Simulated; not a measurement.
**BNH₃ (quartet): B3LYP, r2SCAN0, wB97M-V over a scan of the distance B1–H4 along a hydrogen transfer, cc-pVDZ**

How well do these functionals follow the top wave-function level for BNH₃ (quartet) over a scan of the distance B1–H4 along a hydrogen transfer?

Computed with an electronic-structure code, Gaussian basis. Level: cc-pVDZ, all electrons in the functionals.

To be run: B3LYP, r2SCAN0, wB97M-V, at 1.110 Å; 1.194 Å; 1.283 Å; 1.372 Å; 1.461 Å; 1.550 Å; 1.640 Å; 1.729 Å; 1.818 Å.

16 further runs of the same task are left out: 4 for a known fault of the program, 10 that didn't finish, 2 set aside as unsound or not needed.

**1. The system**

The geometry derives from fragments relaxed apart (PBE0/def2-TZVP) and kept rigid, so it is no stationary point. A hydrogen atom is moved between rigid fragments.

5 atoms, charge 0, spin multiplicity 4.

Atoms are counted from 1 here; the program's logs count them from 0.

Bond lengths: B1–H2 1.193 Å, B1–H3 1.193 Å, B1–H4 1.193 Å. Angles: H2–B1–H3 120.0°, H2–B1–H4 120.0°, H3–B1–H4 120.0°.

No dispersion term is added; wB97M-V holds VV10 nonlocal correlation. B3LYP takes the VWN-RPA correlation.

The geometry shown and the zero of energy belong to the point 1.194 Å. The yardstick, UCCSDT(Q), and other wave-function levels (R restricted, U unrestricted, valence and pair active spaces) come from earlier runs.

**2. B3LYP, 1.110 Å**

in.yaml reads:

```yaml
crystal:
  periodic: [false, false, false]
  atoms:
    - {symbol: B, position_ang: [-1.434800, 0.000000, 0.000000]}
    - {symbol: H, position_ang: [-2.031534, 1.033571, 0.000000]}
    - {symbol: H, position_ang: [-2.031534, -1.033571, 0.000000]}
    - {symbol: H, position_ang: [-0.324800, 0.000000, 0.000000]}
    - {symbol: N, position_ang: [1.423200, 0.000000, 0.000000]}
basis:
  gaussian: {orbitals: cc-pVDZ}
magnetization: {spin_polarized: true, initial_magnetization: 3}
hamiltonian: {xc: {name: B3LYP}}
```

On the command line:

```sh
> dft run in.yaml --threads 1 --pin off --events-out ev --progress --plain --max-ram 2393MiB
```

Standard output, shortened:

```text
Functional definition: B3LYP
  name "B3LYP"
  cite "Stephens, Devlin, Chabalowski & Frisch, J. Phys. Chem. 98, 11623 (1994) doi:10.1021/j100096a001"
  cite "Becke, Phys. Rev. A 38, 3098 (1988) doi:10.1103/PhysRevA.38.3098"
  cite "Lee, Yang & Parr, Phys. Rev. B 37, 785 (1988) doi:10.1103/PhysRevB.37.785"
  cite "Vosko, Wilk & Nusair, Can. J. Phys. 58, 1200 (1980) doi:10.1139/p80-159"
[...]
395 factors; integrals over basis functions are off by at most 1.6e-3 eV
[...]
mean field -2209.10734431 eV, -81.1831975167 hartree, gradient 2.6e-5 eV, S^2 3.753181; 0 other end points of the search recorded, 0 dependent functions left out
reference -2209.10752669 eV, -81.1832042190 hartree; 9, 6 occupied and 34, 37 virtual orbitals, 395 factors
Total energy: -2209.10752669 eV, -81.1832042190 hartree
```

It took 0.66 s on 1 thread of Arm Neoverse V2, shared host.

From the report: ⟨S²⟩ of the determinant 3.753 (pure quartet: 3.75).

**3. B3LYP, 1.194 Å**

in.yaml reads:

```yaml
crystal:
  periodic: [false, false, false]
  atoms:
    - {symbol: B, position_ang: [-1.437822, 0.000000, 0.000000]}
    - {symbol: H, position_ang: [-2.034555, 1.033571, 0.000000]}
    - {symbol: H, position_ang: [-2.034555, -1.033571, 0.000000]}
    - {symbol: H, position_ang: [-0.244357, 0.000000, 0.000000]}
    - {symbol: N, position_ang: [1.420178, 0.000000, 0.000000]}
basis:
  gaussian: {orbitals: cc-pVDZ}
magnetization: {spin_polarized: true, initial_magnetization: 3}
hamiltonian: {xc: {name: B3LYP}}
```

Same command.

Standard output, shortened:

```text
Functional definition: B3LYP
  name "B3LYP"
  cite "Stephens, Devlin, Chabalowski & Frisch, J. Phys. Chem. 98, 11623 (1994) doi:10.1021/j100096a001"
  cite "Becke, Phys. Rev. A 38, 3098 (1988) doi:10.1103/PhysRevA.38.3098"
  cite "Lee, Yang & Parr, Phys. Rev. B 37, 785 (1988) doi:10.1103/PhysRevB.37.785"
  cite "Vosko, Wilk & Nusair, Can. J. Phys. 58, 1200 (1980) doi:10.1139/p80-159"
[...]
397 factors; integrals over basis functions are off by at most 1.6e-3 eV
[...]
mean field -2209.18769025 eV, -81.1861501756 hartree, gradient 3.2e-5 eV, S^2 3.753845; 0 other end points of the search recorded, 0 dependent functions left out
reference -2209.18787226 eV, -81.1861568642 hartree; 9, 6 occupied and 34, 37 virtual orbitals, 397 factors
Total energy: -2209.18787226 eV, -81.1861568642 hartree
```

Run time: 0.66 s. Hardware: 1 thread of Arm Neoverse V2, shared host.

From the report: ⟨S²⟩ of the determinant 3.754 (pure quartet: 3.75).

**4. B3LYP, 1.283 Å**

in.yaml reads:

```yaml
crystal:
  periodic: [false, false, false]
  atoms:
    - {symbol: B, position_ang: [-1.441063, 0.000000, 0.000000]}
    - {symbol: H, position_ang: [-2.037797, 1.033571, 0.000000]}
    - {symbol: H, position_ang: [-2.037797, -1.033571, 0.000000]}
    - {symbol: H, position_ang: [-0.158063, 0.000000, 0.000000]}
    - {symbol: N, position_ang: [1.416937, 0.000000, 0.000000]}
basis:
  gaussian: {orbitals: cc-pVDZ}
magnetization: {spin_polarized: true, initial_magnetization: 3}
hamiltonian: {xc: {name: B3LYP}}
```

The command is unchanged.

Standard output, shortened:

```text
Functional definition: B3LYP
  name "B3LYP"
  cite "Stephens, Devlin, Chabalowski & Frisch, J. Phys. Chem. 98, 11623 (1994) doi:10.1021/j100096a001"
  cite "Becke, Phys. Rev. A 38, 3098 (1988) doi:10.1103/PhysRevA.38.3098"
  cite "Lee, Yang & Parr, Phys. Rev. B 37, 785 (1988) doi:10.1103/PhysRevB.37.785"
  cite "Vosko, Wilk & Nusair, Can. J. Phys. 58, 1200 (1980) doi:10.1139/p80-159"
[...]
399 factors; integrals over basis functions are off by at most 1.3e-3 eV
[...]
mean field -2209.09890065 eV, -81.1828872180 hartree, gradient 4.1e-5 eV, S^2 3.755121; 0 other end points of the search recorded, 0 dependent functions left out
reference -2209.09908224 eV, -81.1828938913 hartree; 9, 6 occupied and 34, 37 virtual orbitals, 399 factors
Total energy: -2209.09908224 eV, -81.1828938913 hartree
```

It took 0.69 s on 1 thread of Arm Neoverse V2, shared host.

From the report: ⟨S²⟩ of the determinant 3.755 (pure quartet: 3.75).

From 1.194 Å: +2.0 kcal/mol.

**5. B3LYP, 1.372 Å**

in.yaml reads:

```yaml
crystal:
  periodic: [false, false, false]
  atoms:
    - {symbol: B, position_ang: [-1.444285, 0.000000, 0.000000]}
    - {symbol: H, position_ang: [-2.041019, 1.033571, 0.000000]}
    - {symbol: H, position_ang: [-2.041019, -1.033571, 0.000000]}
    - {symbol: H, position_ang: [-0.072285, 0.000000, 0.000000]}
    - {symbol: N, position_ang: [1.413715, 0.000000, 0.000000]}
basis:
  gaussian: {orbitals: cc-pVDZ}
magnetization: {spin_polarized: true, initial_magnetization: 3}
hamiltonian: {xc: {name: B3LYP}}
```

Launched as before.

Standard output, shortened:

```text
Functional definition: B3LYP
  name "B3LYP"
  cite "Stephens, Devlin, Chabalowski & Frisch, J. Phys. Chem. 98, 11623 (1994) doi:10.1021/j100096a001"
  cite "Becke, Phys. Rev. A 38, 3098 (1988) doi:10.1103/PhysRevA.38.3098"
  cite "Lee, Yang & Parr, Phys. Rev. B 37, 785 (1988) doi:10.1103/PhysRevB.37.785"
  cite "Vosko, Wilk & Nusair, Can. J. Phys. 58, 1200 (1980) doi:10.1139/p80-159"
[...]
399 factors; integrals over basis functions are off by at most 1.2e-3 eV
[...]
mean field -2208.92267839 eV, -81.1764111692 hartree, gradient 5.6e-5 eV, S^2 3.757206; 0 other end points of the search recorded, 0 dependent functions left out
reference -2208.92285965 eV, -81.1764178306 hartree; 9, 6 occupied and 34, 37 virtual orbitals, 399 factors
Total energy: -2208.92285965 eV, -81.1764178306 hartree
```

Run time: 0.63 s. Hardware: 1 thread of Arm Neoverse V2, shared host.

From the report: ⟨S²⟩ of the determinant 3.757 (pure quartet: 3.75).

From 1.194 Å: +6.1 kcal/mol.

**6. B3LYP, 1.461 Å**

in.yaml reads:

```yaml
crystal:
  periodic: [false, false, false]
  atoms:
    - {symbol: B, position_ang: [-1.447507, 0.000000, 0.000000]}
    - {symbol: H, position_ang: [-2.044241, 1.033571, 0.000000]}
    - {symbol: H, position_ang: [-2.044241, -1.033571, 0.000000]}
    - {symbol: H, position_ang: [0.013493, 0.000000, 0.000000]}
    - {symbol: N, position_ang: [1.410493, 0.000000, 0.000000]}
basis:
  gaussian: {orbitals: cc-pVDZ}
magnetization: {spin_polarized: true, initial_magnetization: 3}
hamiltonian: {xc: {name: B3LYP}}
```

The command is unchanged.

Standard output, shortened:

```text
Functional definition: B3LYP
  name "B3LYP"
  cite "Stephens, Devlin, Chabalowski & Frisch, J. Phys. Chem. 98, 11623 (1994) doi:10.1021/j100096a001"
  cite "Becke, Phys. Rev. A 38, 3098 (1988) doi:10.1103/PhysRevA.38.3098"
  cite "Lee, Yang & Parr, Phys. Rev. B 37, 785 (1988) doi:10.1103/PhysRevB.37.785"
  cite "Vosko, Wilk & Nusair, Can. J. Phys. 58, 1200 (1980) doi:10.1139/p80-159"
[...]
397 factors; integrals over basis functions are off by at most 1.3e-3 eV
[...]
mean field -2208.73587995 eV, -81.1695464533 hartree, gradient 7.0e-5 eV, S^2 3.759856; 0 other end points of the search recorded, 0 dependent functions left out
reference -2208.73606099 eV, -81.1695531065 hartree; 9, 6 occupied and 34, 37 virtual orbitals, 397 factors
Total energy: -2208.73606099 eV, -81.1695531065 hartree
```

Run time: 0.65 s. Hardware: 1 thread of Arm Neoverse V2, shared host.

From the report: ⟨S²⟩ of the determinant 3.760 (pure quartet: 3.75).

From 1.194 Å: +10.4 kcal/mol.

**7. B3LYP, 1.550 Å**

in.yaml reads:

```yaml
crystal:
  periodic: [false, false, false]
  atoms:
    - {symbol: B, position_ang: [-1.450729, 0.000000, 0.000000]}
    - {symbol: H, position_ang: [-2.047463, 1.033571, 0.000000]}
    - {symbol: H, position_ang: [-2.047463, -1.033571, 0.000000]}
    - {symbol: H, position_ang: [0.099271, 0.000000, 0.000000]}
    - {symbol: N, position_ang: [1.407271, 0.000000, 0.000000]}
basis:
  gaussian: {orbitals: cc-pVDZ}
magnetization: {spin_polarized: true, initial_magnetization: 3}
hamiltonian: {xc: {name: B3LYP}}
```

Launched as before.

Standard output, shortened:

```text
Functional definition: B3LYP
  name "B3LYP"
  cite "Stephens, Devlin, Chabalowski & Frisch, J. Phys. Chem. 98, 11623 (1994) doi:10.1021/j100096a001"
  cite "Becke, Phys. Rev. A 38, 3098 (1988) doi:10.1103/PhysRevA.38.3098"
  cite "Lee, Yang & Parr, Phys. Rev. B 37, 785 (1988) doi:10.1103/PhysRevB.37.785"
  cite "Vosko, Wilk & Nusair, Can. J. Phys. 58, 1200 (1980) doi:10.1139/p80-159"
[...]
397 factors; integrals over basis functions are off by at most 1.1e-3 eV
[...]
mean field -2208.59765091 eV, -81.1644666297 hartree, gradient 4.9e-5 eV, S^2 3.761773; 0 other end points of the search recorded, 0 dependent functions left out
reference -2208.59783177 eV, -81.1644732762 hartree; 9, 6 occupied and 34, 37 virtual orbitals, 397 factors
Total energy: -2208.59783177 eV, -81.1644732762 hartree
```

Wall time 0.67 s (1 thread of Arm Neoverse V2, shared host).

From the report: ⟨S²⟩ of the determinant 3.762 (pure quartet: 3.75).

From 1.194 Å: +13.6 kcal/mol.

**8. B3LYP, 1.640 Å**

in.yaml reads:

```yaml
crystal:
  periodic: [false, false, false]
  atoms:
    - {symbol: B, position_ang: [-1.453988, 0.000000, 0.000000]}
    - {symbol: H, position_ang: [-2.050721, 1.033571, 0.000000]}
    - {symbol: H, position_ang: [-2.050721, -1.033571, 0.000000]}
    - {symbol: H, position_ang: [0.186012, 0.000000, 0.000000]}
    - {symbol: N, position_ang: [1.404012, 0.000000, 0.000000]}
basis:
  gaussian: {orbitals: cc-pVDZ}
magnetization: {spin_polarized: true, initial_magnetization: 3}
hamiltonian: {xc: {name: B3LYP}}
```

Launched as before.

Standard output, shortened:

```text
Functional definition: B3LYP
  name "B3LYP"
  cite "Stephens, Devlin, Chabalowski & Frisch, J. Phys. Chem. 98, 11623 (1994) doi:10.1021/j100096a001"
  cite "Becke, Phys. Rev. A 38, 3098 (1988) doi:10.1103/PhysRevA.38.3098"
  cite "Lee, Yang & Parr, Phys. Rev. B 37, 785 (1988) doi:10.1103/PhysRevB.37.785"
  cite "Vosko, Wilk & Nusair, Can. J. Phys. 58, 1200 (1980) doi:10.1139/p80-159"
[...]
399 factors; integrals over basis functions are off by at most 1.3e-3 eV
[...]
mean field -2208.53206663 eV, -81.1620564520 hartree, gradient 4.4e-5 eV, S^2 3.761529; 1 other end points of the search recorded, 0 dependent functions left out
reference -2208.53224730 eV, -81.1620630913 hartree; 9, 6 occupied and 34, 37 virtual orbitals, 399 factors
Total energy: -2208.53224730 eV, -81.1620630913 hartree
```

Run time: 0.72 s. Hardware: 1 thread of Arm Neoverse V2, shared host.

From the report: ⟨S²⟩ of the determinant 3.762 (pure quartet: 3.75).

From 1.194 Å: +15.1 kcal/mol.

**9. B3LYP, 1.729 Å**

in.yaml reads:

```yaml
crystal:
  periodic: [false, false, false]
  atoms:
    - {symbol: B, position_ang: [-1.457210, 0.000000, 0.000000]}
    - {symbol: H, position_ang: [-2.053943, 1.033571, 0.000000]}
    - {symbol: H, position_ang: [-2.053943, -1.033571, 0.000000]}
    - {symbol: H, position_ang: [0.271790, 0.000000, 0.000000]}
    - {symbol: N, position_ang: [1.400790, 0.000000, 0.000000]}
basis:
  gaussian: {orbitals: cc-pVDZ}
magnetization: {spin_polarized: true, initial_magnetization: 3}
hamiltonian: {xc: {name: B3LYP}}
```

The command is unchanged.

Standard output, shortened:

```text
Functional definition: B3LYP
  name "B3LYP"
  cite "Stephens, Devlin, Chabalowski & Frisch, J. Phys. Chem. 98, 11623 (1994) doi:10.1021/j100096a001"
  cite "Becke, Phys. Rev. A 38, 3098 (1988) doi:10.1103/PhysRevA.38.3098"
  cite "Lee, Yang & Parr, Phys. Rev. B 37, 785 (1988) doi:10.1103/PhysRevB.37.785"
  cite "Vosko, Wilk & Nusair, Can. J. Phys. 58, 1200 (1980) doi:10.1139/p80-159"
[...]
399 factors; integrals over basis functions are off by at most 1.3e-3 eV
[...]
mean field -2208.50762512 eV, -81.1611582430 hartree, gradient 3.2e-5 eV, S^2 3.759588; 1 other end points of the search recorded, 0 dependent functions left out
reference -2208.50780565 eV, -81.1611648774 hartree; 9, 6 occupied and 34, 37 virtual orbitals, 399 factors
Total energy: -2208.50780565 eV, -81.1611648774 hartree
```

It took 0.72 s on 1 thread of Arm Neoverse V2, shared host.

From the report: ⟨S²⟩ of the determinant 3.760 (pure quartet: 3.75).

From 1.194 Å: +15.7 kcal/mol.

**10. B3LYP, 1.818 Å**

in.yaml reads:

```yaml
crystal:
  periodic: [false, false, false]
  atoms:
    - {symbol: B, position_ang: [-1.460432, 0.000000, 0.000000]}
    - {symbol: H, position_ang: [-2.057165, 1.033571, 0.000000]}
    - {symbol: H, position_ang: [-2.057165, -1.033571, 0.000000]}
    - {symbol: H, position_ang: [0.357568, 0.000000, 0.000000]}
    - {symbol: N, position_ang: [1.397568, 0.000000, 0.000000]}
basis:
  gaussian: {orbitals: cc-pVDZ}
magnetization: {spin_polarized: true, initial_magnetization: 3}
hamiltonian: {xc: {name: B3LYP}}
```

Launched as before.

Standard output, shortened:

```text
Functional definition: B3LYP
  name "B3LYP"
  cite "Stephens, Devlin, Chabalowski & Frisch, J. Phys. Chem. 98, 11623 (1994) doi:10.1021/j100096a001"
  cite "Becke, Phys. Rev. A 38, 3098 (1988) doi:10.1103/PhysRevA.38.3098"
  cite "Lee, Yang & Parr, Phys. Rev. B 37, 785 (1988) doi:10.1103/PhysRevB.37.785"
  cite "Vosko, Wilk & Nusair, Can. J. Phys. 58, 1200 (1980) doi:10.1139/p80-159"
[...]
398 factors; integrals over basis functions are off by at most 1.4e-3 eV
[...]
mean field -2208.42339393 eV, -81.1580628036 hartree, gradient 2.7e-5 eV, S^2 3.757532; 1 other end points of the search recorded, 0 dependent functions left out
reference -2208.42357459 eV, -81.1580694430 hartree; 9, 6 occupied and 34, 37 virtual orbitals, 398 factors
Total energy: -2208.42357459 eV, -81.1580694430 hartree
```

Wall time 0.69 s (1 thread of Arm Neoverse V2, shared host).

From the report: ⟨S²⟩ of the determinant 3.758 (pure quartet: 3.75).

From 1.194 Å: +17.6 kcal/mol.

**11. r2SCAN0, 1.110 Å**

in.yaml reads:

```yaml
crystal:
  periodic: [false, false, false]
  atoms:
    - {symbol: B, position_ang: [-1.434800, 0.000000, 0.000000]}
    - {symbol: H, position_ang: [-2.031534, 1.033571, 0.000000]}
    - {symbol: H, position_ang: [-2.031534, -1.033571, 0.000000]}
    - {symbol: H, position_ang: [-0.324800, 0.000000, 0.000000]}
    - {symbol: N, position_ang: [1.423200, 0.000000, 0.000000]}
basis:
  gaussian: {orbitals: cc-pVDZ}
magnetization: {spin_polarized: true, initial_magnetization: 3}
hamiltonian: {xc: {name: r2SCAN0}}
```

The command is unchanged.

Standard output, shortened:

```text
Functional definition: r2SCAN0
  name "r2SCAN0"
  cite "Bursch, Neugebauer, Ehlert & Grimme, J. Chem. Phys. 156, 134105 (2022) doi:10.1063/5.0086040"
  cite "Furness, Kaplan, Ning, Perdew & Sun, J. Phys. Chem. Lett. 11, 8208 (2020) doi:10.1021/acs.jpclett.0c02405"
  cite "Furness, Kaplan, Ning, Perdew & Sun, J. Phys. Chem. Lett. 11, 9248 (2020) doi:10.1021/acs.jpclett.0c03077"
  parent r2scan
[...]
395 factors; integrals over basis functions are off by at most 1.6e-3 eV
[...]
mean field -2207.61728961 eV, -81.1284390163 hartree, gradient 2.4e-5 eV, S^2 3.754919; 0 other end points of the search recorded, 0 dependent functions left out
reference -2207.61729593 eV, -81.1284392488 hartree; 9, 6 occupied and 34, 37 virtual orbitals, 395 factors
Total energy: -2207.61729593 eV, -81.1284392488 hartree
```

Wall time 1.4 s (1 thread of Arm Neoverse V2, shared host).

From the report: ⟨S²⟩ of the determinant 3.755 (pure quartet: 3.75).

**12. r2SCAN0, 1.194 Å**

in.yaml reads:

```yaml
crystal:
  periodic: [false, false, false]
  atoms:
    - {symbol: B, position_ang: [-1.437822, 0.000000, 0.000000]}
    - {symbol: H, position_ang: [-2.034555, 1.033571, 0.000000]}
    - {symbol: H, position_ang: [-2.034555, -1.033571, 0.000000]}
    - {symbol: H, position_ang: [-0.244357, 0.000000, 0.000000]}
    - {symbol: N, position_ang: [1.420178, 0.000000, 0.000000]}
basis:
  gaussian: {orbitals: cc-pVDZ}
magnetization: {spin_polarized: true, initial_magnetization: 3}
hamiltonian: {xc: {name: r2SCAN0}}
```

The command is unchanged.

Standard output, shortened:

```text
Functional definition: r2SCAN0
  name "r2SCAN0"
  cite "Bursch, Neugebauer, Ehlert & Grimme, J. Chem. Phys. 156, 134105 (2022) doi:10.1063/5.0086040"
  cite "Furness, Kaplan, Ning, Perdew & Sun, J. Phys. Chem. Lett. 11, 8208 (2020) doi:10.1021/acs.jpclett.0c02405"
  cite "Furness, Kaplan, Ning, Perdew & Sun, J. Phys. Chem. Lett. 11, 9248 (2020) doi:10.1021/acs.jpclett.0c03077"
  parent r2scan
[...]
397 factors; integrals over basis functions are off by at most 1.6e-3 eV
[...]
mean field -2207.68139737 eV, -81.1307949332 hartree, gradient 2.6e-5 eV, S^2 3.756124; 0 other end points of the search recorded, 0 dependent functions left out
reference -2207.68140370 eV, -81.1307951656 hartree; 9, 6 occupied and 34, 37 virtual orbitals, 397 factors
Total energy: -2207.68140370 eV, -81.1307951656 hartree
```

Run time: 1.3 s. Hardware: 1 thread of Arm Neoverse V2, shared host.

From the report: ⟨S²⟩ of the determinant 3.756 (pure quartet: 3.75).

**13. r2SCAN0, 1.283 Å**

in.yaml reads:

```yaml
crystal:
  periodic: [false, false, false]
  atoms:
    - {symbol: B, position_ang: [-1.441063, 0.000000, 0.000000]}
    - {symbol: H, position_ang: [-2.037797, 1.033571, 0.000000]}
    - {symbol: H, position_ang: [-2.037797, -1.033571, 0.000000]}
    - {symbol: H, position_ang: [-0.158063, 0.000000, 0.000000]}
    - {symbol: N, position_ang: [1.416937, 0.000000, 0.000000]}
basis:
  gaussian: {orbitals: cc-pVDZ}
magnetization: {spin_polarized: true, initial_magnetization: 3}
hamiltonian: {xc: {name: r2SCAN0}}
```

Launched as before.

Standard output, shortened:

```text
Functional definition: r2SCAN0
  name "r2SCAN0"
  cite "Bursch, Neugebauer, Ehlert & Grimme, J. Chem. Phys. 156, 134105 (2022) doi:10.1063/5.0086040"
  cite "Furness, Kaplan, Ning, Perdew & Sun, J. Phys. Chem. Lett. 11, 8208 (2020) doi:10.1021/acs.jpclett.0c02405"
  cite "Furness, Kaplan, Ning, Perdew & Sun, J. Phys. Chem. Lett. 11, 9248 (2020) doi:10.1021/acs.jpclett.0c03077"
  parent r2scan
[...]
399 factors; integrals over basis functions are off by at most 1.3e-3 eV
[...]
mean field -2207.57274204 eV, -81.1268019235 hartree, gradient 2.7e-5 eV, S^2 3.758470; 0 other end points of the search recorded, 0 dependent functions left out
reference -2207.57274835 eV, -81.1268021554 hartree; 9, 6 occupied and 34, 37 virtual orbitals, 399 factors
Total energy: -2207.57274835 eV, -81.1268021554 hartree
```

Run time: 1.3 s. Hardware: 1 thread of Arm Neoverse V2, shared host.

From the report: ⟨S²⟩ of the determinant 3.758 (pure quartet: 3.75).

From 1.194 Å: +2.5 kcal/mol.

**14. r2SCAN0, 1.372 Å**

in.yaml reads:

```yaml
crystal:
  periodic: [false, false, false]
  atoms:
    - {symbol: B, position_ang: [-1.444285, 0.000000, 0.000000]}
    - {symbol: H, position_ang: [-2.041019, 1.033571, 0.000000]}
    - {symbol: H, position_ang: [-2.041019, -1.033571, 0.000000]}
    - {symbol: H, position_ang: [-0.072285, 0.000000, 0.000000]}
    - {symbol: N, position_ang: [1.413715, 0.000000, 0.000000]}
basis:
  gaussian: {orbitals: cc-pVDZ}
magnetization: {spin_polarized: true, initial_magnetization: 3}
hamiltonian: {xc: {name: r2SCAN0}}
```

Launched as before.

Standard output, shortened:

```text
Functional definition: r2SCAN0
  name "r2SCAN0"
  cite "Bursch, Neugebauer, Ehlert & Grimme, J. Chem. Phys. 156, 134105 (2022) doi:10.1063/5.0086040"
  cite "Furness, Kaplan, Ning, Perdew & Sun, J. Phys. Chem. Lett. 11, 8208 (2020) doi:10.1021/acs.jpclett.0c02405"
  cite "Furness, Kaplan, Ning, Perdew & Sun, J. Phys. Chem. Lett. 11, 9248 (2020) doi:10.1021/acs.jpclett.0c03077"
  parent r2scan
[...]
399 factors; integrals over basis functions are off by at most 1.2e-3 eV
[...]
mean field -2207.37395841 eV, -81.1194967598 hartree, gradient 4.3e-5 eV, S^2 3.762297; 0 other end points of the search recorded, 0 dependent functions left out
reference -2207.37396471 eV, -81.1194969912 hartree; 9, 6 occupied and 34, 37 virtual orbitals, 399 factors
Total energy: -2207.37396471 eV, -81.1194969912 hartree
```

It took 1.3 s on 1 thread of Arm Neoverse V2, shared host.

From the report: ⟨S²⟩ of the determinant 3.762 (pure quartet: 3.75).

From 1.194 Å: +7.1 kcal/mol.

[end of part 1 of 3]
